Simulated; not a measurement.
# B₂ (triplet): trial inputs and their diagnosis at distance B1–B2 = 4.237 Å

2 inputs are run for B₂ (triplet) as typed; the log has to tell whether the result can be used and what must change.

Computed with an electronic-structure code, Gaussian basis. Level: the settings change from run to run.

**1. What is computed**

The geometry derives from a PBE0/def2-TZVP stationary point (not a proven minimum). One bond is set to the value named and the two fragments are kept rigid.

2 atoms, charge 0, spin multiplicity 3.

Atoms are counted from 1 here; the program's logs count them from 0.

No contacts short enough for the rule that draws bonds.

Geometry (Å):

```
atom   x (Å)   y (Å)   z (Å)
  B1  0.0000  0.0000  0.0000
  B2  0.0000  0.0000  4.2370
```

**2. Input 1**

in.yaml reads:

```yaml
crystal:
  periodic: [false, false, false]
  atoms:
    - {symbol: B, position_ang: [0.000000, 0.000000, 0.000000]}
    - {symbol: B, position_ang: [0.000000, 0.000000, 4.237000]}
basis:
  gaussian: {orbitals: def2-SVPD}
magnetization: {spin_polarized: false, initial_magnetization: 2}
correlation: {active_space: {window: {electrons: 40, orbitals: 30}}}
scf: {lower_state_search: off}
```

Launch:

```sh
dft run in.yaml --threads 1 --pin off --events-out ev --progress --plain --max-ram 2393MiB
```

The log of the run:

```text
Functional definition: HF
  name "HF"
  cite "Fock, Z. Phys. 61, 126 (1930) doi:10.1007/BF01340294"
  parent pbe
  exchange = exact_x
  correlation = 0
these checks for a lower state are left out or cut short: stability, starts, cluster_reference, orbital_swaps, neighbouring_geometries, increment
398 factors; integrals over basis functions are off by at most 3.9e-4 eV
mean field evaluation 1: about -1330.5181 eV, gradient 2.8e0 eV
mean field evaluation 2: about -1330.5185 eV, gradient 2.7e0 eV
mean field evaluation 4: about -1330.6638 eV, gradient 3.6e-1 eV
mean field evaluation 8: about -1330.6652 eV, gradient 2.8e-3 eV
mean field evaluation 16: about -1331.7614 eV, gradient 3.9e0 eV
mean field -1333.25401929 eV, -48.9961814967 hartree, gradient 3.1e-6 eV, S^2 2.000000; 0 other end points of the search recorded, 0 dependent functions left out
reference -1333.25401929 eV, -48.9961814967 hartree; 6, 4 occupied and 34, 36 virtual orbitals, 398 factors
Error: 40 electrons in 30 orbitals form no window around the highest filled level of the reference
```

Wall time 0.15 s (1 thread of Arm Neoverse V1, shared host).

**Diagnosis.** The run stopped with an error. The active window can't be built from these electrons and orbitals. Cure: choose counts that fit the spin, the electrons and the basis.

**3. Input 2**

in.yaml reads:

```yaml
crystal:
  periodic: [false, false, false]
  atoms:
    - {symbol: B, position_ang: [0.000000, 0.000000, 0.000000]}
    - {symbol: B, position_ang: [0.000000, 0.000000, 4.237000]}
basis:
  gaussian: {orbitals: def2-SVP}
magnetization: {spin_polarized: false, initial_magnetization: 2}
correlation: {method: qcisd_t, electrons: outside_noble_gas}
```

Same command.

The log of the run:

```text
Error: YAML parse error: error: line 9 column 23: unknown variant `qcisd_t`, expected one of mp2, rpa, ccsd, ccsd_t, bccd, bccd_t, ccsdt, ccsdt_q, ccsdt_q_b, ccsdtq, fci, sc_nevpt2, fic_nevpt4_sd, fic_mrcisd_q, fic_mrcisd_q_relaxed
 --> <input>:9:23
  |
7 |   gaussian: {orbitals: def2-SVP}
8 | magnetization: {spin_polarized: false, initial_magnetization: 2}
9 | correlation: {method: qcisd_t, electrons: outside_noble_gas}
  |                       ^ unknown variant `qcisd_t`, expected one of mp2, rpa, ccsd, ccsd_t, bccd, bccd_t, ccsdt, ccsdt_q, ccsdt_q_b, ccsdtq, fci, sc_nevpt2, fic_nevpt4_sd, fic_mrcisd_q, fic_mrcisd_q_relaxed
```

Wall time 0.03 s (1 thread of Arm Neoverse V1, shared host).

What is wrong: The run was refused. The method's name isn't one that the program knows. To mend it, name one from the list in the message.

**4. How the runs ended**

```
input                    level                ended                                                               cause    time
    1  CASSCF(40,30)/def2-SVPD  stopped by an error  the active window can't be built from these electrons and orbitals  0.15 s
    2       'qcisd_t'/def2-SVP              refused                  the method's name isn't one that the program knows  0.03 s
```

1 stopped by an error, 1 refused.
